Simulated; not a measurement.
# SiCF+ (triplet): correlated methods under varied settings

Aim: run SiCF+ (triplet) at one geometry under a spread of methods and options, and see what each costs and gives.

The runs use an electronic-structure code, Gaussian basis; the settings change from run to run.

30 further runs of the same task are left out: 6 for a known fault of the program, 9 that didn't finish, 15 set aside as unsound or not needed.

## 1. The geometry

The geometry is a PBE0/def2-TZVP stationary point (not a proven minimum) of the parent state, kept for this charge and spin.

3 atoms, charge 1, spin multiplicity 3.

Atoms are counted from 1 here; the program's logs count them from 0.

Bond lengths: F1–C2 1.299 Å, C2–Si3 1.895 Å. Angles: F1–C2–Si3 122.9°.

## 2. BCCD(T) on UHF/6-31G

The input, in.yaml:

```yaml
crystal:
  periodic: [false, false, false]
  atoms:
    - {symbol: F, position_ang: [0.000000, -0.229980, 1.548266]}
    - {symbol: C, position_ang: [0.000000, 0.558036, 0.515839]}
    - {symbol: Si, position_ang: [0.000000, -0.083073, -1.267920]}
basis:
  gaussian: {orbitals: 6-31G}
total_charge: 1
magnetization: {spin_polarized: true, initial_magnetization: 2}
correlation: {method: bccd_t, electrons: outside_noble_gas}
scf: {omitted_lower_state_checks: [cluster_reference]}
output: {forces: true}
```

Run with:

```console
> dft run in.yaml --threads 1 --pin off --events-out ev --progress --plain --max-ram 2393MiB
```

The program printed:

```text
Functional definition: HF
  name "HF"
  cite "Fock, Z. Phys. 61, 126 (1930) doi:10.1007/BF01340294"
  parent pbe
  exchange = exact_x
  correlation = 0
these checks for a lower state are left out or cut short: cluster_reference
342 factors; integrals over basis functions are off by at most 1.4e-4 eV
mean field evaluation 1: about -11577.9298 eV, gradient 3.5e1 eV
mean field evaluation 2: about -11578.1373 eV, gradient 3.4e1 eV
mean field evaluation 4: about -11583.9284 eV, gradient 3.5e0 eV
mean field evaluation 8: about -11584.3542 eV, gradient 7.0e-1 eV
mean field evaluation 16: about -11584.3834 eV, gradient 1.6e-6 eV
mean field evaluation 32: about -11572.7839 eV, gradient 3.7e1 eV
mean field -11584.38343032 eV, -425.7182388872 hartree, gradient 2.8e-6 eV, S^2 2.152692; 4 other end points of the search recorded, 0 dependent functions left out
7 core orbitals not correlated: weight in the atoms' cores, before any rotation towards them, 1.000 or more for the frozen orbitals, at most 0.000 for the correlated occupied ones
reference -11584.38343032 eV, -425.7182388872 hartree; 8, 6 occupied and 16, 18 virtual orbitals, 342 factors
second order -5.70882880 eV of doubles, -0.00000000 eV of singles
cycle   1  -5.85859339 eV  change   -1.5e-1 eV  update   1.1e-1
cycle   2  -6.19993973 eV  change   -3.4e-1 eV  update   5.4e-2
cycle   3  -6.36722572 eV  change   -1.7e-1 eV  update   4.5e-2
cycle   4  -6.36563003 eV  change    1.6e-3 eV  update   2.4e-2
cycle   5  -6.36542730 eV  change    2.0e-4 eV  update   1.4e-2
cycle   6  -6.36580986 eV  change   -3.8e-4 eV  update   6.6e-3
cycle   7  -6.36554901 eV  change    2.6e-4 eV  update   4.0e-3
cycle   8  -6.36553319 eV  change    1.6e-5 eV  update   2.2e-3
cycle   9  -6.36721964 eV  change   -1.7e-3 eV  update   1.3e-3
cycle  10  -6.36769531 eV  change   -4.8e-4 eV  update   8.5e-4
cycle  11  -6.36726056 eV  change    4.3e-4 eV  update   6.0e-4
cycle  12  -6.36761302 eV  change   -3.5e-4 eV  update   3.7e-4
cycle  13  -6.36734431 eV  change    2.7e-4 eV  update   2.5e-4
cycle  14  -6.36743998 eV  change   -9.6e-5 eV  update   1.3e-4
cycle  15  -6.36736203 eV  change    7.8e-5 eV  update   7.0e-5
cycle  16  -6.36737591 eV  change   -1.4e-5 eV  update   3.2e-5
cycle  17  -6.36736540 eV  change    1.1e-5 eV  update   1.7e-5
cycle  18  -6.36735619 eV  change    9.2e-6 eV  update   1.1e-5
cycle  19  -6.36735994 eV  change   -3.7e-6 eV  update   6.5e-6
cycle  20  -6.36735842 eV  change    1.5e-6 eV  update   3.9e-6
cycle  21  -6.36735904 eV  change   -6.2e-7 eV  update   2.0e-6
cycle  22  -6.36735968 eV  change   -6.5e-7 eV  update   1.0e-6
cycle  23  -6.36735960 eV  change    8.1e-8 eV  update   7.2e-7
perturbative correction -0.27413766 eV, -0.0100743733 hartree
the calculation of the forces begins
Total energy: -11591.02492759 eV, -425.9623094099 hartree
Atom 0 at     0.000000    -0.229980     1.548266 Å, force    -0.000000    -0.678984     2.217864 eV/Å
Atom 1 at     0.000000     0.558036     0.515839 Å, force     0.000000     0.459245    -1.196583 eV/Å
Atom 2 at     0.000000    -0.083073    -1.267920 Å, force     0.000000     0.219739    -1.021281 eV/Å
Dipole moment:     0.000000    -0.001628    -0.842501 e Å
Checks for a lower state left out: cluster_reference
```

Run time: 2.2 s. Hardware: 1 thread of Arm Neoverse V1, shared host.

From the report: ⟨S²⟩ of the determinant 2.153 (pure triplet: 2.00); correlation -6.6415 eV; largest double amplitude 0.08.

## 3. CCSD(T) on UHF/def2-SVP

in.yaml, as its differences from that of step 2:

```diff
@@ -7,6 +7,6 @@
 basis:
-  gaussian: {orbitals: 6-31G}
+  gaussian: {orbitals: def2-SVP}
 total_charge: 1
 magnetization: {spin_polarized: true, initial_magnetization: 2}
-correlation: {method: bccd_t, electrons: outside_noble_gas}
+correlation: {method: ccsd_t, electrons: outside_noble_gas}
 scf: {omitted_lower_state_checks: [cluster_reference]}
```

The command is unchanged.

The program printed:

```text
Functional definition: HF
  name "HF"
  cite "Fock, Z. Phys. 61, 126 (1930) doi:10.1007/BF01340294"
  parent pbe
  exchange = exact_x
  correlation = 0
these checks for a lower state are left out or cut short: cluster_reference
440 factors; integrals over basis functions are off by at most 1.4e-3 eV
mean field evaluation 1: about -11574.0080 eV, gradient 3.6e1 eV
mean field evaluation 2: about -11574.0767 eV, gradient 3.5e1 eV
mean field evaluation 4: about -11580.6251 eV, gradient 4.0e0 eV
mean field evaluation 8: about -11581.0722 eV, gradient 7.3e-1 eV
mean field evaluation 16: about -11581.1165 eV, gradient 3.5e-4 eV
mean field evaluation 32: about -11577.5859 eV, gradient 8.7e0 eV
mean field -11581.11653720 eV, -425.5981827793 hartree, gradient 3.6e-6 eV, S^2 2.166581; 4 other end points of the search recorded, 0 dependent functions left out
7 core orbitals not correlated: weight in the atoms' cores, before any rotation towards them, 1.000 or more for the frozen orbitals, at most 0.000 for the correlated occupied ones
reference -11581.11653720 eV, -425.5981827793 hartree; 8, 6 occupied and 31, 33 virtual orbitals, 440 factors
second order -8.71392753 eV of doubles, -0.00000000 eV of singles
cycle   1  -9.02301804 eV  change   -3.1e-1 eV  update   1.1e-1
cycle   2  -9.40083982 eV  change   -3.8e-1 eV  update   5.1e-2
cycle   3  -9.59686270 eV  change   -2.0e-1 eV  update   4.1e-2
cycle   4  -9.62609590 eV  change   -2.9e-2 eV  update   2.0e-2
cycle   5  -9.63873714 eV  change   -1.3e-2 eV  update   1.1e-2
cycle   6  -9.65076239 eV  change   -1.2e-2 eV  update   4.7e-3
cycle   7  -9.65297110 eV  change   -2.2e-3 eV  update   2.5e-3
cycle   8  -9.65307288 eV  change   -1.0e-4 eV  update   1.4e-3
cycle   9  -9.65364659 eV  change   -5.7e-4 eV  update   7.4e-4
cycle  10  -9.65374432 eV  change   -9.8e-5 eV  update   4.1e-4
cycle  11  -9.65385475 eV  change   -1.1e-4 eV  update   2.6e-4
cycle  12  -9.65393943 eV  change   -8.5e-5 eV  update   1.6e-4
cycle  13  -9.65392205 eV  change    1.7e-5 eV  update   1.0e-4
cycle  14  -9.65393349 eV  change   -1.1e-5 eV  update   6.4e-5
cycle  15  -9.65396573 eV  change   -3.2e-5 eV  update   3.6e-5
cycle  16  -9.65397676 eV  change   -1.1e-5 eV  update   1.9e-5
cycle  17  -9.65398423 eV  change   -7.5e-6 eV  update   8.2e-6
cycle  18  -9.65398757 eV  change   -3.3e-6 eV  update   4.7e-6
cycle  19  -9.65398893 eV  change   -1.4e-6 eV  update   2.2e-6
cycle  20  -9.65398998 eV  change   -1.0e-6 eV  update   1.2e-6
cycle  21  -9.65399140 eV  change   -1.4e-6 eV  update   7.4e-7
cycle  22  -9.65399232 eV  change   -9.2e-7 eV  update   4.0e-7
perturbative correction -0.31202685 eV, -0.0114667752 hartree
the calculation of the forces begins
Total energy: -11591.08255637 eV, -425.9644272287 hartree
Atom 0 at     0.000000    -0.229980     1.548266 Å, force    -0.000000     1.592479    -0.976151 eV/Å
Atom 1 at     0.000000     0.558036     0.515839 Å, force    -0.000000    -2.203680     0.640266 eV/Å
Atom 2 at     0.000000    -0.083073    -1.267920 Å, force    -0.000000     0.611201     0.335886 eV/Å
Dipole moment:    -0.000000    -0.013452    -0.758906 e Å
Checks for a lower state left out: cluster_reference
```

It took 6 s on 1 thread of Arm Neoverse V1, shared host.

From the report: ⟨S²⟩ of the determinant 2.167 (pure triplet: 2.00); correlation -9.9660 eV; T1 0.046; largest double amplitude 0.07.

## 4. CASSCF(2,8)/6-31G

The input, in.yaml:

```yaml
crystal:
  periodic: [false, false, false]
  atoms:
    - {symbol: F, position_ang: [0.000000, -0.229980, 1.548266]}
    - {symbol: C, position_ang: [0.000000, 0.558036, 0.515839]}
    - {symbol: Si, position_ang: [0.000000, -0.083073, -1.267920]}
basis:
  gaussian: {orbitals: 6-31G}
total_charge: 1
magnetization: {spin_polarized: false, initial_magnetization: 2}
correlation: {active_space: {window: {electrons: 2, orbitals: 8}}}
```

The command is unchanged.

The program printed:

```text
Functional definition: HF
  name "HF"
  cite "Fock, Z. Phys. 61, 126 (1930) doi:10.1007/BF01340294"
  parent pbe
  exchange = exact_x
  correlation = 0
342 factors; integrals over basis functions are off by at most 1.4e-4 eV
mean field evaluation 1: about -11577.7838 eV, gradient 4.8e1 eV
mean field evaluation 2: about -11577.9810 eV, gradient 4.7e1 eV
mean field evaluation 4: about -11583.5732 eV, gradient 4.2e0 eV
mean field evaluation 8: about -11584.1258 eV, gradient 1.1e0 eV
mean field evaluation 16: about -11584.1748 eV, gradient 8.8e-3 eV
mean field evaluation 32: about -11584.1588 eV, gradient 9.4e-1 eV
mean field evaluation 64: about -11583.4971 eV, gradient 1.9e0 eV
mean field evaluation 96: about -11582.5236 eV, gradient 9.8e-1 eV
mean field -11584.17476410 eV, -425.7105705451 hartree, gradient 4.0e-6 eV, S^2 2.000000; 7 other end points of the search recorded, 0 dependent functions left out
reference -11584.17476410 eV, -425.7105705451 hartree; 15, 13 occupied and 16, 18 virtual orbitals, 342 factors
state -11584.39946655 eV, -425.7188282077 hartree
Total energy: -11584.39946655 eV, -425.7188282077 hartree
```

It took 4.4 s on 1 thread of Arm Neoverse V1, shared host.

From the report: 64 determinants; active occupations 0.99, 0.99, 0.01, 0.01, 0.00, 0.00, 0.00, 0.00.

## 5. CASSCF(4,4)/def2-SVP

in.yaml, as its differences from that of step 4:

```diff
@@ -7,5 +7,7 @@
 basis:
-  gaussian: {orbitals: 6-31G}
+  gaussian: {orbitals: def2-SVP}
 total_charge: 1
 magnetization: {spin_polarized: false, initial_magnetization: 2}
-correlation: {active_space: {window: {electrons: 2, orbitals: 8}}}
+correlation: {active_space: {window: {electrons: 4, orbitals: 4}, states: [{multiplicity: 3, weights: [1, 1, 1]}], root: 0}}
+scf: {lower_state_search: light}
+output: {forces: true}
```

The command is unchanged.

The program printed:

```text
Functional definition: HF
  name "HF"
  cite "Fock, Z. Phys. 61, 126 (1930) doi:10.1007/BF01340294"
  parent pbe
  exchange = exact_x
  correlation = 0
763 factors; integrals over basis functions are off by at most 1.4e-7 eV
mean field evaluation 1: about -11573.8966 eV, gradient 4.8e1 eV
mean field evaluation 2: about -11573.9609 eV, gradient 4.8e1 eV
mean field evaluation 4: about -11580.2264 eV, gradient 4.7e0 eV
mean field evaluation 8: about -11580.8188 eV, gradient 1.3e0 eV
mean field evaluation 16: about -11580.8785 eV, gradient 2.2e-6 eV
mean field evaluation 32: about -11574.4643 eV, gradient 1.9e1 eV
mean field evaluation 64: about -11580.1342 eV, gradient 7.6e0 eV
mean field -11580.87852735 eV, -425.5894360788 hartree, gradient 1.5e-6 eV, S^2 2.000000; 5 other end points of the search recorded, 0 dependent functions left out
reference -11580.87852735 eV, -425.5894360788 hartree; 15, 13 occupied and 31, 33 virtual orbitals, 763 factors
state -11581.09378852 eV, -425.5973467807 hartree
state -11578.88415727 eV, -425.5161443302 hartree
state -11578.64495549 eV, -425.5073538270 hartree
the calculation of the forces begins
Total energy: -11581.09378852 eV, -425.5973467807 hartree
Atom 0 at     0.000000    -0.229980     1.548266 Å, force     0.000000     2.009234    -1.579440 eV/Å
Atom 1 at     0.000000     0.558036     0.515839 Å, force    -0.000000    -3.134365    -0.256753 eV/Å
Atom 2 at     0.000000    -0.083073    -1.267920 Å, force     0.000000     1.125131     1.836193 eV/Å
Dipole moment:    -0.000000    -0.005793    -1.033096 e Å
```

Run time: 2.1 s. Hardware: 1 thread of Arm Neoverse V1, shared host.

From the report: 36 determinants; active occupations (of the averaged states) 1.82, 0.86, 0.68, 0.64.

## 6. BCCD on ROHF/cc-pVDZ

The input, in.yaml:

```yaml
crystal:
  periodic: [false, false, false]
  atoms:
    - {symbol: F, position_ang: [0.000000, -0.229980, 1.548266]}
    - {symbol: C, position_ang: [0.000000, 0.558036, 0.515839]}
    - {symbol: Si, position_ang: [0.000000, -0.083073, -1.267920]}
basis:
  gaussian: {orbitals: cc-pVDZ}
total_charge: 1
magnetization: {spin_polarized: false, initial_magnetization: 2}
correlation: {method: bccd, electrons: outside_noble_gas}
scf: {lower_state_search: full}
output: {forces: true}
```

Launched as before.

The program printed:

```text
Functional definition: HF
  name "HF"
  cite "Fock, Z. Phys. 61, 126 (1930) doi:10.1007/BF01340294"
  parent pbe
  exchange = exact_x
  correlation = 0
445 factors; integrals over basis functions are off by at most 1.0e-3 eV
mean field evaluation 1: about -11579.9656 eV, gradient 4.8e1 eV
mean field evaluation 2: about -11579.9698 eV, gradient 4.8e1 eV
mean field evaluation 4: about -11586.1691 eV, gradient 4.4e0 eV
mean field evaluation 8: about -11586.7424 eV, gradient 3.9e-1 eV
mean field evaluation 16: about -11586.7466 eV, gradient 1.3e-6 eV
mean field evaluation 32: about -11585.4636 eV, gradient 3.9e0 eV
mean field evaluation 64: about -11505.5577 eV, gradient 1.2e2 eV
mean field evaluation 96: about -11586.7368 eV, gradient 4.7e-1 eV
mean field evaluation 128: about -11586.7389 eV, gradient 4.8e-1 eV
mean field evaluation 160: about -11586.7456 eV, gradient 1.8e-1 eV
mean field evaluation 192: about -11582.6052 eV, gradient 2.3e0 eV
mean field evaluation 224: about -11583.7028 eV, gradient 6.0e-1 eV
mean field evaluation 256: about -11572.2444 eV, gradient 6.3e1 eV
mean field evaluation 288: about -11582.7593 eV, gradient 1.0e-2 eV
mean field evaluation 320: about -11584.8853 eV, gradient 4.5e-4 eV
mean field evaluation 352: about -11582.4976 eV, gradient 2.9e-4 eV
mean field evaluation 384: about -11582.2019 eV, gradient 7.4e0 eV
mean field evaluation 416: about -11586.7466 eV, gradient 7.0e-2 eV
mean field evaluation 448: about -11583.6621 eV, gradient 2.9e0 eV
mean field evaluation 480: about -11580.4917 eV, gradient 1.5e1 eV
mean field -11586.74664020 eV, -425.8050852483 hartree, gradient 1.4e-6 eV, S^2 2.000000; 11 other end points of the search recorded, 0 dependent functions left out
mean field evaluation 512: about -11586.9779 eV, gradient 3.4e-1 eV
determinant -11586.74664020 eV, -425.8050852483 hartree, with singles and doubles -11596.76119858 eV, -426.1731134809 hartree
determinant -11584.88531027 eV, -425.7366826350 hartree, with singles and doubles -11594.83675801 eV, -426.1023915942 hartree
determinant -11583.70791406 eV, -425.6934141223 hartree, with singles and doubles -11593.81294719 eV, -426.0647672405 hartree
7 core orbitals not correlated: weight in the atoms' cores, before any rotation towards them, 1.000 or more for the frozen orbitals, at most 0.000 for the correlated occupied ones
reference -11586.74664020 eV, -425.8050852483 hartree; 8, 6 occupied and 31, 33 virtual orbitals, 445 factors
second order -9.03666194 eV of doubles, -0.08926093 eV of singles
cycle   1  -9.97627307 eV  change    3.8e-2 eV  update   2.7e-2
cycle   2  -9.98227723 eV  change   -6.0e-3 eV  update   1.0e-2
cycle   3  -9.98058157 eV  change    1.7e-3 eV  update   7.5e-3
cycle   4  -9.97236438 eV  change    8.2e-3 eV  update   5.2e-3
cycle   5  -9.97655281 eV  change   -4.2e-3 eV  update   3.5e-3
cycle   6  -9.97658069 eV  change   -2.8e-5 eV  update   1.7e-3
cycle   7  -9.97523556 eV  change    1.3e-3 eV  update   6.8e-4
cycle   8  -9.97515667 eV  change    7.9e-5 eV  update   4.3e-4
cycle   9  -9.97519581 eV  change   -3.9e-5 eV  update   2.7e-4
cycle  10  -9.97516133 eV  change    3.4e-5 eV  update   1.7e-4
cycle  11  -9.97522137 eV  change   -6.0e-5 eV  update   7.9e-5
cycle  12  -9.97524354 eV  change   -2.2e-5 eV  update   3.8e-5
cycle  13  -9.97524338 eV  change    1.6e-7 eV  update   1.7e-5
cycle  14  -9.97524544 eV  change   -2.1e-6 eV  update   8.2e-6
cycle  15  -9.97524207 eV  change    3.4e-6 eV  update   4.2e-6
cycle  16  -9.97524298 eV  change   -9.1e-7 eV  update   2.6e-6
cycle  17  -9.97524204 eV  change    9.4e-7 eV  update   1.5e-6
cycle  18  -9.97524181 eV  change    2.3e-7 eV  update   8.2e-7
the calculation of the forces begins
Total energy: -11596.72188201 eV, -426.1716686233 hartree
Atom 0 at     0.000000    -0.229980     1.548266 Å, force    -0.000000     1.377902    -0.758231 eV/Å
Atom 1 at     0.000000     0.558036     0.515839 Å, force    -0.000000    -1.904321     0.580540 eV/Å
Atom 2 at     0.000000    -0.083073    -1.267920 Å, force    -0.000000     0.526419     0.177691 eV/Å
Dipole moment:    -0.000000    -0.009055    -0.785091 e Å
```

Wall time 8.5 s (1 thread of Arm Neoverse V1, shared host).

From the report: correlation -9.9752 eV; largest double amplitude 0.07.

## 7. CCSD(T) on ROHF/def2-SVP

The input, in.yaml:

```yaml
crystal:
  periodic: [false, false, false]
  atoms:
    - {symbol: F, position_ang: [0.000000, -0.229980, 1.548266]}
    - {symbol: C, position_ang: [0.000000, 0.558036, 0.515839]}
    - {symbol: Si, position_ang: [0.000000, -0.083073, -1.267920]}
basis:
  gaussian: {orbitals: def2-SVP}
total_charge: 1
magnetization: {spin_polarized: false, initial_magnetization: 2}
correlation: {method: ccsd_t, electrons: outside_noble_gas}
```

Launched as before.

The program printed:

```text
Functional definition: HF
  name "HF"
  cite "Fock, Z. Phys. 61, 126 (1930) doi:10.1007/BF01340294"
  parent pbe
  exchange = exact_x
  correlation = 0
440 factors; integrals over basis functions are off by at most 1.4e-3 eV
mean field evaluation 1: about -11573.8973 eV, gradient 4.8e1 eV
mean field evaluation 2: about -11573.9613 eV, gradient 4.8e1 eV
mean field evaluation 4: about -11580.2267 eV, gradient 4.7e0 eV
mean field evaluation 8: about -11580.8189 eV, gradient 1.3e0 eV
mean field evaluation 16: about -11580.8784 eV, gradient 2.3e-6 eV
mean field evaluation 32: about -11574.4642 eV, gradient 1.9e1 eV
mean field evaluation 64: about -11579.4464 eV, gradient 3.6e0 eV
mean field evaluation 96: about -11577.8373 eV, gradient 1.1e1 eV
mean field evaluation 128: about -11578.9380 eV, gradient 1.8e-2 eV
mean field evaluation 160: about -11572.3423 eV, gradient 7.5e-1 eV
mean field evaluation 192: about -11576.2598 eV, gradient 1.2e0 eV
mean field evaluation 224: about -11576.9477 eV, gradient 5.8e-4 eV
mean field evaluation 256: about -11576.6371 eV, gradient 6.7e-3 eV
mean field evaluation 288: about -11573.2813 eV, gradient 1.4e0 eV
mean field -11580.87842789 eV, -425.5894324236 hartree, gradient 1.4e-6 eV, S^2 2.000000; 7 other end points of the search recorded, 0 dependent functions left out
mean field evaluation 320: about -11581.1165 eV, gradient 5.4e-2 eV
determinant -11580.87842789 eV, -425.5894324236 hartree, with singles and doubles -11590.75352909 eV, -425.9523356990 hartree
determinant -11578.93803762 eV, -425.5181243964 hartree, with singles and doubles -11588.76270328 eV, -425.8791742001 hartree
determinant -11577.77526642 eV, -425.4753933431 hartree, with singles and doubles -11587.77718776 eV, -425.8429571729 hartree
determinant -11576.94766486 eV, -425.4449795467 hartree, with singles and doubles -11587.36889256 eV, -425.8279526009 hartree
7 core orbitals not correlated: weight in the atoms' cores, before any rotation towards them, 1.000 or more for the frozen orbitals, at most 0.000 for the correlated occupied ones
reference -11580.87842789 eV, -425.5894324236 hartree; 8, 6 occupied and 31, 33 virtual orbitals, 440 factors
second order -8.91044253 eV of doubles, -0.08762964 eV of singles
cycle   1  -9.88031365 eV  change   -5.2e-3 eV  update   6.5e-3
cycle   2  -9.88101831 eV  change   -7.0e-4 eV  update   5.2e-3
cycle   3  -9.88391216 eV  change   -2.9e-3 eV  update   4.0e-3
cycle   4  -9.88657346 eV  change   -2.7e-3 eV  update   1.9e-3
cycle   5  -9.89074480 eV  change   -4.2e-3 eV  update   7.9e-4
cycle   6  -9.89187343 eV  change   -1.1e-3 eV  update   3.7e-4
cycle   7  -9.89193603 eV  change   -6.3e-5 eV  update   1.9e-4
cycle   8  -9.89182904 eV  change    1.1e-4 eV  update   1.1e-4
cycle   9  -9.89171585 eV  change    1.1e-4 eV  update   5.0e-5
cycle  10  -9.89172415 eV  change   -8.3e-6 eV  update   2.8e-5
cycle  11  -9.89172784 eV  change   -3.7e-6 eV  update   1.3e-5
perturbative correction -0.31581221 eV, -0.0116058848 hartree
Total energy: -11591.08596794 eV, -425.9645526015 hartree
```

Run time: 4.8 s. Hardware: 1 thread of Arm Neoverse V1, shared host.

From the report: correlation -10.2075 eV; T1 0.050; largest double amplitude 0.07.

[end of part 1 of 2]
